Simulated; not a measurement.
Ca (fcc (Cu type)): measured values beside static-lattice DFT from the program (plane waves, PAW), each functional on its own relaxed cell.

Basis and source of the measured values:
- a, V: static lattice; 0 K; as given in Gábor I. Csonka, John P. Perdew, Adrienn Ruzsinszky et al., Physical Review B (2009), arXiv:0903.4037
- B₀: static lattice; 0 K; corrected for temperature and zero-point phonon effects; sources disagree; as given in H. Levämäki, M. P. J. Punkkinen, K. Kokko et al., Physical Review B (2014), arXiv:1402.3671
- C44: temperature not stated; as given in Travis E. Jones, Mark E. Eberhart, Dennis P. Clougherty, Physical Review Letters (2010), arXiv:1012.0803

```json
[
 {"quantity": "a (Å)", "measured": "5.553", "LDA": "5.337", "PBE": "5.526", "PBE+D3(BJ)": "5.435", "PBEsol": "___", "r²SCAN": "5.567", "r²SCAN+D4": "5.546"},
 {"quantity": "V (Å³/atom)", "measured": "42.81", "LDA": "37.99", "PBE": "42.18", "PBE+D3(BJ)": "40.13", "PBEsol": "___", "r²SCAN": "43.12", "r²SCAN+D4": "42.64"},
 {"quantity": "B₀ (GPa)", "measured": "18.6", "LDA": "19.1", "PBE": "17.4", "PBE+D3(BJ)": "18.3", "PBEsol": "___", "r²SCAN": "17.9", "r²SCAN+D4": "–"},
 {"quantity": "C44 (GPa)", "measured": "16.0", "LDA": "16.4", "PBE": "15.7", "PBE+D3(BJ)": "16.9", "PBEsol": "___", "r²SCAN": "17.5", "r²SCAN+D4": "–"}
]
```

Task: Some entries are withheld; supply them.

Result: 
- a (Å), PBEsol: 5.455
- V (Å³/atom), PBEsol: 40.58
- B₀ (GPa), PBEsol: 17.9
- C44 (GPa), PBEsol: 16.2

Errors where the measurement is reduced to the static lattice: a: LDA -3.9 %, PBE -0.5 %, PBE+D3(BJ) -2.1 %, PBEsol -1.8 %, r²SCAN 0.2 %, r²SCAN+D4 -0.1 %; V: LDA -11.2 %, PBE -1.5 %, PBE+D3(BJ) -6.2 %, PBEsol -5.2 %, r²SCAN 0.7 %, r²SCAN+D4 -0.4 %.

Where the basis is not the static lattice, differences also hold thermal and zero-point effects, which the calculations leave out.

All cells were relaxed under the symmetry of their starts (and spin orders); stability against distortions was not tested throughout.

Potentials: the later of the program's two PAW sets.

The program is a plane-wave DFT code.
